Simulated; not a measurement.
# CH5Al (triplet): correlated methods under varied settings at distance Al1–H4 along a hydrogen transfer = 1.586 Å

What do other methods and options give for CH5Al (triplet) at this geometry, and how long do they take?

The runs use an electronic-structure code, Gaussian basis; the settings change from run to run.

10 further runs of the same task are left out: 1 for a mislabelled method, 7 that didn't finish, 2 set aside as unsound or not needed.

## 1. The geometry

The geometry derives from fragments relaxed apart (PBE0/def2-TZVP) and kept rigid, so it is no stationary point. A hydrogen atom is moved between rigid fragments.

7 atoms, charge 0, spin multiplicity 3.

Atoms are counted from 1 here; the program's logs count them from 0.

Bond lengths: Al1–H2 1.586 Å, Al1–H3 1.586 Å, Al1–H4 1.586 Å, C5–H6 1.079 Å, C5–H7 1.079 Å. Angles: H2–Al1–H3 120.0°, H2–Al1–H4 120.0°, H3–Al1–H4 120.0°, H6–C5–H7 134.8°.

## 2. MRCISD+Q(relaxed)(2,6)/STO-3G

Input file in.yaml:

```yaml
crystal:
  periodic: [false, false, false]
  atoms:
    - {symbol: Al, position_ang: [-1.117033, 0.000000, 0.000000]}
    - {symbol: H, position_ang: [-1.909957, 1.373384, 0.000000]}
    - {symbol: H, position_ang: [-1.909957, -1.373384, 0.000000]}
    - {symbol: H, position_ang: [0.468814, 0.000000, 0.000000]}
    - {symbol: C, position_ang: [2.329967, 0.000000, 0.000000]}
    - {symbol: H, position_ang: [2.744435, 0.000000, 0.996161]}
    - {symbol: H, position_ang: [2.744435, 0.000000, -0.996161]}
basis:
  gaussian: {orbitals: STO-3G}
magnetization: {spin_polarized: false, initial_magnetization: 2}
correlation: {method: fic_mrcisd_q_relaxed, electrons: outside_noble_gas, active_space: {window: {electrons: 2, orbitals: 6}}}
```

Command:

```console
$ dft run in.yaml --threads 1 --pin off --events-out ev --progress --plain --max-ram 2393MiB
```

What it wrote:

```text
Functional definition: HF
  name "HF"
  cite "Fock, Z. Phys. 61, 126 (1930) doi:10.1007/BF01340294"
  parent pbe
  exchange = exact_x
  correlation = 0
219 factors; integrals over basis functions are off by at most 3.4e-5 eV
mean field evaluation 1: about -7593.5393 eV, gradient 1.4e1 eV
mean field evaluation 2: about -7593.5757 eV, gradient 1.4e1 eV
mean field evaluation 4: about -7595.4708 eV, gradient 1.0e0 eV
mean field evaluation 8: about -7595.4783 eV, gradient 1.5e-3 eV
mean field -7595.47833047 eV, -279.1286802446 hartree, gradient 3.9e-6 eV, S^2 2.000000; 0 other end points of the search recorded, 0 dependent functions left out
reference -7595.47833047 eV, -279.1286802446 hartree; 13, 11 occupied and 6, 8 virtual orbitals, 219 factors
state -7595.47834332 eV, -279.1286807169 hartree
contracted CI cycle   1: correlation 0.00000000 eV, 0.0000000000 hartree, residual 1.02e1 eV
contracted CI cycle   2: correlation -2.49472883 eV, -0.0916795936 hartree, residual 1.85e0 eV
contracted CI cycle   3: correlation -2.57791100 eV, -0.0947364819 hartree, residual 4.52e-1 eV
contracted CI cycle   4: correlation -2.58299579 eV, -0.0949233444 hartree, residual 1.38e-1 eV
contracted CI cycle   5: correlation -2.58350458 eV, -0.0949420422 hartree, residual 4.30e-2 eV
contracted CI cycle   6: correlation -2.58355076 eV, -0.0949437394 hartree, residual 1.37e-2 eV
contracted CI cycle   7: correlation -2.58355611 eV, -0.0949439358 hartree, residual 4.05e-3 eV
contracted CI cycle   8: correlation -2.58355656 eV, -0.0949439523 hartree, residual 9.55e-4 eV
state -7595.47834332 eV, -279.1286807169 hartree; corrected -7598.24560159 eV, -279.2303755827 hartree
WARN: 4 active orbitals are nearly empty or full. The corrections depend on them more than the energy does, and are more stable in an active space without them
Total energy: -7598.24560159 eV, -279.2303755827 hartree
```

It took 0.99 s on 1 thread of Arm Neoverse V1, shared host.

From the report: 12 determinants; active occupations 1.00, 1.00, 0.00, 0.00, 0.00, 0.00. The report marks this result as in doubt.

## 3. MP2 on UHF/cc-pVDZ

Edit in.yaml of step 2 so:

```diff
@@ -11,4 +11,5 @@
 basis:
-  gaussian: {orbitals: STO-3G}
-magnetization: {spin_polarized: false, initial_magnetization: 2}
-correlation: {method: fic_mrcisd_q_relaxed, electrons: outside_noble_gas, active_space: {window: {electrons: 2, orbitals: 6}}}
+  gaussian: {orbitals: cc-pVDZ}
+magnetization: {spin_polarized: true, initial_magnetization: 2}
+correlation: {method: mp2, electrons: outside_noble_gas}
+output: {forces: true}
```

Launched as before.

What it wrote, shortened:

```text
Functional definition: HF
  name "HF"
  cite "Fock, Z. Phys. 61, 126 (1930) doi:10.1007/BF01340294"
  parent pbe
[...]
529 factors; integrals over basis functions are off by at most 1.9e-3 eV
[...]
mean field -7688.30802589 eV, -282.5401086289 hartree, gradient 1.5e-6 eV, S^2 2.023392; 0 other end points of the search recorded, 0 dependent functions left out
6 core orbitals not correlated: weight in the atoms' cores, before any rotation towards them, 1.000 or more for the frozen orbitals, at most 0.000 for the correlated occupied ones
reference -7688.30802589 eV, -282.5401086289 hartree; 7, 5 occupied and 44, 46 virtual orbitals, 529 factors
second order -4.80914884 eV of doubles, -0.00000000 eV of singles
[...]
Total energy: -7693.11717472 eV, -282.7168415889 hartree
Atom 0 at    -1.117033     0.000000     0.000000 Å, force    -0.434133    -0.000000     0.000000 eV/Å
Atom 1 at    -1.909957     1.373384     0.000000 Å, force    -0.044730     0.014954    -0.000000 eV/Å
Atom 2 at    -1.909957    -1.373384     0.000000 Å, force    -0.044730    -0.014954    -0.000000 eV/Å
Atom 3 at     0.468814     0.000000     0.000000 Å, force    -0.014562    -0.000000     0.000000 eV/Å
Atom 4 at     2.329967     0.000000     0.000000 Å, force    -0.375013     0.000000    -0.000000 eV/Å
Atom 5 at     2.744435     0.000000     0.996161 Å, force     0.456584    -0.000000     0.310526 eV/Å
Atom 6 at     2.744435     0.000000    -0.996161 Å, force     0.456584    -0.000000    -0.310526 eV/Å
Dipole moment:     0.093903     0.000000    -0.000000 e Å
```

Run time: 0.93 s. Hardware: 1 thread of Arm Neoverse V1, shared host.

From the report: ⟨S²⟩ of the determinant 2.023 (pure triplet: 2.00).

## 4. CASCI(8,6)/STO-3G

Edit in.yaml of step 3 so:

```diff
@@ -11,5 +11,6 @@
 basis:
-  gaussian: {orbitals: cc-pVDZ}
-magnetization: {spin_polarized: true, initial_magnetization: 2}
-correlation: {method: mp2, electrons: outside_noble_gas}
+  gaussian: {orbitals: STO-3G, fitting: {mean_field: def2-universal-jkfit}, point_charges: [{charge: -0.50, position_ang: [7.473, -0.859, -0.378]}]}
+magnetization: {spin_polarized: false, initial_magnetization: 2}
+correlation: {active_space: {window: {electrons: 8, orbitals: 6}, fixed_orbitals: true, states: [{multiplicity: 3, weights: [1, 0.5]}]}}
+scf: {lower_state_search: off}
 output: {forces: true}
```

Same command.

What it wrote, shortened:

```text
Functional definition: HF
  name "HF"
  cite "Fock, Z. Phys. 61, 126 (1930) doi:10.1007/BF01340294"
  parent pbe
[...]
293 factors; integrals over basis functions are off by at most 7.0e-3 eV
[...]
mean field -7595.48827211 eV, -279.1290455931 hartree, gradient 2.2e-6 eV, S^2 2.000000; 0 other end points of the search recorded, 0 dependent functions left out
reference -7595.48827211 eV, -279.1290455931 hartree; 13, 11 occupied and 6, 8 virtual orbitals, 293 factors
state -7595.55470635 eV, -279.1314870064 hartree
state -7587.96602787 eV, -278.8526082162 hartree
[...]
Total energy: -7593.02514686 eV, -279.0385274097 hartree
Atom 0 at    -1.117033     0.000000     0.000000 Å, force    -1.711523    -0.007685    -0.000330 eV/Å
Atom 1 at    -1.909957     1.373384     0.000000 Å, force     1.416943    -1.871030     0.000108 eV/Å
Atom 2 at    -1.909957    -1.373384     0.000000 Å, force     1.414960     1.875624     0.000191 eV/Å
Atom 3 at     0.468814     0.000000     0.000000 Å, force    -0.540182     0.002647     0.002226 eV/Å
Atom 4 at     2.329967     0.000000     0.000000 Å, force    -1.757734     0.007110    -0.008475 eV/Å
Atom 5 at     2.744435     0.000000     0.996161 Å, force     0.592339    -0.004414    -0.313327 eV/Å
Atom 6 at     2.744435     0.000000    -0.996161 Å, force     0.596633    -0.005048     0.319244 eV/Å
Dipole moment:     0.383395    -0.001877    -0.001664 e Å
Checks for a lower state left out: starts, cluster_reference, orbital_swaps, neighbouring_geometries, increment
```

It took 0.12 s on 1 thread of Arm Neoverse V1, shared host.

From the report: 225 determinants; active occupations (of the averaged states) 2.00, 2.00, 1.85, 1.00, 0.82, 0.34.

## 5. BCCD on UHF/6-31G

Input file in.yaml:

```yaml
crystal:
  periodic: [false, false, false]
  atoms:
    - {symbol: Al, position_ang: [-1.117033, 0.000000, 0.000000]}
    - {symbol: H, position_ang: [-1.909957, 1.373384, 0.000000]}
    - {symbol: H, position_ang: [-1.909957, -1.373384, 0.000000]}
    - {symbol: H, position_ang: [0.468814, 0.000000, 0.000000]}
    - {symbol: C, position_ang: [2.329967, 0.000000, 0.000000]}
    - {symbol: H, position_ang: [2.744435, 0.000000, 0.996161]}
    - {symbol: H, position_ang: [2.744435, 0.000000, -0.996161]}
basis:
  gaussian: {orbitals: 6-31G}
magnetization: {spin_polarized: true, initial_magnetization: 2}
correlation: {method: bccd, electrons: outside_noble_gas}
output: {forces: true}
```

Same command.

What it wrote, shortened:

```text
Functional definition: HF
  name "HF"
  cite "Fock, Z. Phys. 61, 126 (1930) doi:10.1007/BF01340294"
  parent pbe
[...]
425 factors; integrals over basis functions are off by at most 2.8e-4 eV
[...]
mean field -7686.75374012 eV, -282.4829896805 hartree, gradient 1.8e-6 eV, S^2 2.025788; 0 other end points of the search recorded, 0 dependent functions left out
6 core orbitals not correlated: weight in the atoms' cores, before any rotation towards them, 1.000 or more for the frozen orbitals, at most 0.000 for the correlated occupied ones
reference -7686.75374012 eV, -282.4829896805 hartree; 7, 5 occupied and 19, 21 virtual orbitals, 425 factors
second order -2.67291064 eV of doubles, -0.00000000 eV of singles
cycle   1  -3.26807611 eV  change   -6.0e-1 eV  update   6.1e-2
[...]
cycle  12  -3.56394601 eV  change   -1.4e-6 eV  update   2.1e-6
[...]
Total energy: -7690.31768613 eV, -282.6139622806 hartree
Atom 0 at    -1.117033     0.000000     0.000000 Å, force    -0.410852    -0.000000     0.000000 eV/Å
Atom 1 at    -1.909957     1.373384     0.000000 Å, force    -0.315017     0.460908     0.000000 eV/Å
Atom 2 at    -1.909957    -1.373384     0.000000 Å, force    -0.315017    -0.460908    -0.000000 eV/Å
Atom 3 at     0.468814     0.000000     0.000000 Å, force     0.435816     0.000000    -0.000000 eV/Å
Atom 4 at     2.329967     0.000000     0.000000 Å, force    -0.193523    -0.000000     0.000000 eV/Å
Atom 5 at     2.744435     0.000000     0.996161 Å, force     0.399296     0.000000     0.252614 eV/Å
Atom 6 at     2.744435     0.000000    -0.996161 Å, force     0.399296    -0.000000    -0.252614 eV/Å
Dipole moment:     0.120103    -0.000000    -0.000000 e Å
```

It took 1.6 s on 1 thread of Arm Neoverse V1, shared host.

From the report: ⟨S²⟩ of the determinant 2.026 (pure triplet: 2.00); correlation -3.5639 eV; largest double amplitude 0.04.

## 6. MP2 on UHF/cc-pVDZ

Edit in.yaml of step 5 so:

```diff
@@ -11,5 +11,7 @@
 basis:
-  gaussian: {orbitals: 6-31G}
+  gaussian: {orbitals: cc-pVDZ}
 magnetization: {spin_polarized: true, initial_magnetization: 2}
-correlation: {method: bccd, electrons: outside_noble_gas}
+hamiltonian: {pseudopotentials: {relativity: none}}
+correlation: {method: mp2, electrons: valence}
+scf: {lower_state_search: off}
 output: {forces: true}
```

Same command.

What it wrote, shortened:

```text
Functional definition: HF
  name "HF"
  cite "Fock, Z. Phys. 61, 126 (1930) doi:10.1007/BF01340294"
  parent pbe
[...]
529 factors; integrals over basis functions are off by at most 1.9e-3 eV
[...]
mean field -7688.30802589 eV, -282.5401086289 hartree, gradient 1.5e-6 eV, S^2 2.023392; 0 other end points of the search recorded, 0 dependent functions left out
6 core orbitals not correlated: weight in the atoms' cores, before any rotation towards them, 1.000 or more for the frozen orbitals, at most 0.000 for the correlated occupied ones
reference -7688.30802589 eV, -282.5401086289 hartree; 7, 5 occupied and 44, 46 virtual orbitals, 529 factors
second order -4.80914884 eV of doubles, -0.00000000 eV of singles
[...]
Total energy: -7693.11717472 eV, -282.7168415889 hartree
Atom 0 at    -1.117033     0.000000     0.000000 Å, force    -0.434133    -0.000000     0.000000 eV/Å
Atom 1 at    -1.909957     1.373384     0.000000 Å, force    -0.044730     0.014954    -0.000000 eV/Å
Atom 2 at    -1.909957    -1.373384     0.000000 Å, force    -0.044730    -0.014954    -0.000000 eV/Å
Atom 3 at     0.468814     0.000000     0.000000 Å, force    -0.014562    -0.000000     0.000000 eV/Å
Atom 4 at     2.329967     0.000000     0.000000 Å, force    -0.375013     0.000000    -0.000000 eV/Å
Atom 5 at     2.744435     0.000000     0.996161 Å, force     0.456584    -0.000000     0.310526 eV/Å
Atom 6 at     2.744435     0.000000    -0.996161 Å, force     0.456584    -0.000000    -0.310526 eV/Å
Dipole moment:     0.093903     0.000000    -0.000000 e Å
Checks for a lower state left out: starts, cluster_reference, orbital_swaps, neighbouring_geometries, increment
```

Wall time 0.9 s (1 thread of Arm Neoverse V1, shared host).

From the report: ⟨S²⟩ of the determinant 2.023 (pure triplet: 2.00).

## 7. CCSD/cc-pVDZ

Edit in.yaml of step 6 so:

```diff
@@ -12,6 +12,5 @@
   gaussian: {orbitals: cc-pVDZ}
-magnetization: {spin_polarized: true, initial_magnetization: 2}
-hamiltonian: {pseudopotentials: {relativity: none}}
-correlation: {method: mp2, electrons: valence}
+magnetization: {spin_polarized: false, initial_magnetization: 2}
+hamiltonian: {xc: {name: r2SCAN}}
+correlation: {method: ccsd, electrons: valence}
 scf: {lower_state_search: off}
-output: {forces: true}
```

The command is unchanged.

What it wrote, shortened:

```text
Functional definition: r2SCAN
  name "r2SCAN"
  cite "Furness, Kaplan, Ning, Perdew & Sun, J. Phys. Chem. Lett. 11, 8208 (2020) doi:10.1021/acs.jpclett.0c02405"
  cite "Furness, Kaplan, Ning, Perdew & Sun, J. Phys. Chem. Lett. 11, 9248 (2020) doi:10.1021/acs.jpclett.0c03077"
  parent r2scan
[...]
529 factors; integrals over basis functions are off by at most 1.9e-3 eV
[...]
mean field -7708.44382325 eV, -283.2800855337 hartree, gradient 4.1e-6 eV, S^2 2.000000; 0 other end points of the search recorded, 0 dependent functions left out
6 core orbitals not correlated: weight in the atoms' cores, before any rotation towards them, 1.000 or more for the frozen orbitals, at most 0.000 for the correlated occupied ones
reference -7687.77400671 eV, -282.5204837863 hartree; 7, 5 occupied and 44, 46 virtual orbitals, 529 factors
second order -5.11407411 eV of doubles, -0.30300491 eV of singles
cycle   1  -6.20949442 eV  change   -7.9e-1 eV  update   6.1e-2
[...]
cycle   9  -6.49969748 eV  change   -1.2e-6 eV  update   1.2e-5
Total energy: -7694.27370419 eV, -282.7593432628 hartree
Checks for a lower state left out: stability, starts, cluster_reference, orbital_swaps, neighbouring_geometries, increment
```

Run time: 3 s. Hardware: 1 thread of Arm Neoverse V1, shared host.

From the report: correlation -6.4997 eV; T1 0.023; largest double amplitude 0.03. The orbitals are Kohn-Sham ones, so correlation energy and T1 don't compare with those on Hartree-Fock orbitals.

## 8. CCSD(T) on UHF/cc-pVDZ

Edit in.yaml of step 7 so:

```diff
@@ -12,5 +12,3 @@
   gaussian: {orbitals: cc-pVDZ}
-magnetization: {spin_polarized: false, initial_magnetization: 2}
-hamiltonian: {xc: {name: r2SCAN}}
-correlation: {method: ccsd, electrons: valence}
-scf: {lower_state_search: off}
+magnetization: {spin_polarized: true, initial_magnetization: 2}
+correlation: {method: ccsd_t, electrons: valence}
```

Launched as before.

What it wrote, shortened:

```text
Functional definition: HF
  name "HF"
  cite "Fock, Z. Phys. 61, 126 (1930) doi:10.1007/BF01340294"
  parent pbe
[...]
529 factors; integrals over basis functions are off by at most 1.9e-3 eV
[...]
mean field -7688.30802589 eV, -282.5401086289 hartree, gradient 1.5e-6 eV, S^2 2.023392; 0 other end points of the search recorded, 0 dependent functions left out
6 core orbitals not correlated: weight in the atoms' cores, before any rotation towards them, 1.000 or more for the frozen orbitals, at most 0.000 for the correlated occupied ones
reference -7688.30802589 eV, -282.5401086289 hartree; 7, 5 occupied and 44, 46 virtual orbitals, 529 factors
second order -4.80914884 eV of doubles, -0.00000000 eV of singles
cycle   1  -5.68529696 eV  change   -8.8e-1 eV  update   6.5e-2
[...]
cycle  10  -6.02202680 eV  change    8.3e-6 eV  update   1.4e-5
perturbative correction -0.09858620 eV, -0.0036229762 hartree
Total energy: -7694.42863889 eV, -282.7650370081 hartree
```

Run time: 2 s. Hardware: 1 thread of Arm Neoverse V1, shared host.

From the report: ⟨S²⟩ of the determinant 2.023 (pure triplet: 2.00); correlation -6.1206 eV; T1 0.013; largest double amplitude 0.03.

## 9. CASSCF(6,5)/6-31G

Edit in.yaml of step 8 so:

```diff
@@ -11,4 +11,4 @@
 basis:
-  gaussian: {orbitals: cc-pVDZ}
-magnetization: {spin_polarized: true, initial_magnetization: 2}
-correlation: {method: ccsd_t, electrons: valence}
+  gaussian: {orbitals: 6-31G}
+magnetization: {spin_polarized: false, initial_magnetization: 2}
+correlation: {active_space: {window: {electrons: 6, orbitals: 5}, states: [{multiplicity: 3, weights: [1, 0.5, 0.5, 1]}], root: 3}}
```

The command is unchanged.

What it wrote:

```text
Functional definition: HF
  name "HF"
  cite "Fock, Z. Phys. 61, 126 (1930) doi:10.1007/BF01340294"
  parent pbe
  exchange = exact_x
  correlation = 0
720 factors; integrals over basis functions are off by at most 1.4e-7 eV
mean field evaluation 1: about -7685.0211 eV, gradient 1.2e1 eV
mean field evaluation 2: about -7685.0234 eV, gradient 1.2e1 eV
mean field evaluation 4: about -7686.5431 eV, gradient 2.0e0 eV
mean field evaluation 8: about -7686.5846 eV, gradient 2.8e-4 eV
mean field -7686.58455542 eV, -282.4767722577 hartree, gradient 1.8e-6 eV, S^2 2.000000; 0 other end points of the search recorded, 0 dependent functions left out
reference -7686.58455542 eV, -282.4767722577 hartree; 13, 11 occupied and 19, 21 virtual orbitals, 720 factors
state -7686.55045113 eV, -282.4755189480 hartree
state -7683.05636790 eV, -282.3471137576 hartree
state -7681.25448902 eV, -282.2808959300 hartree
state -7680.86588163 eV, -282.2666148722 hartree
Total energy: -7680.86588163 eV, -282.2666148722 hartree
```

It took 1.6 s on 1 thread of Arm Neoverse V1, shared host.

From the report: 100 determinants; active occupations (of the averaged states) 1.88, 1.67, 0.94, 0.84, 0.67.

## 10. The runs in one table

Where basis and cores are those of an earlier UCCSDT(Q)/cc-pVDZ run (-7694.4574 eV), and the state is the same kind, the miss against it is given. † marks a result that the program doubts.

```
                                                            level         correlated  functions  energy (eV)  from UCCSDT(Q) (meV)    time
                                  MRCISD+Q(relaxed)(2,6)/STO-3G †  outside noble gas         19   -7598.2456                        0.99 s
                                               MP2 on UHF/cc-pVDZ  outside noble gas         57   -7693.1172                1340.2  0.93 s
CASCI(8,6)/STO-3G (mean of several states, beside a point charge)                            19   -7593.0251                        0.12 s
                                                BCCD on UHF/6-31G  outside noble gas         32   -7690.3177                         1.6 s
                                               MP2 on UHF/cc-pVDZ            valence         57   -7693.1172                         0.9 s
                                CCSD/cc-pVDZ (on r2SCAN orbitals)            valence         57   -7694.2737                 183.7     3 s
                                           CCSD(T) on UHF/cc-pVDZ            valence         57   -7694.4286                  28.7     2 s
                 CASSCF(6,5)/6-31G (excited root 3 of an average)                            32   -7680.8659                         1.6 s
```

## 11. Results

| quantity | value |
| --- | --- |
| runs | 8 |
| quickest | CASCI(8,6)/STO-3G (mean of several states, beside a point charge), 0.12 s |
| slowest | CCSD/cc-pVDZ (on r2SCAN orbitals), 3 s |

What this shows: Total energies in different bases, with other cores or another treatment of relativity can't be set against each other. CCSD/cc-pVDZ (on r2SCAN orbitals) took 25 times as long as CASCI(8,6)/STO-3G (mean of several states, beside a point charge); the jobs differ in more than the method. Among the correlated runs with a miss given, it spans +29 to +1340 meV. Cores frozen from Kohn-Sham orbitals shift the total energy.
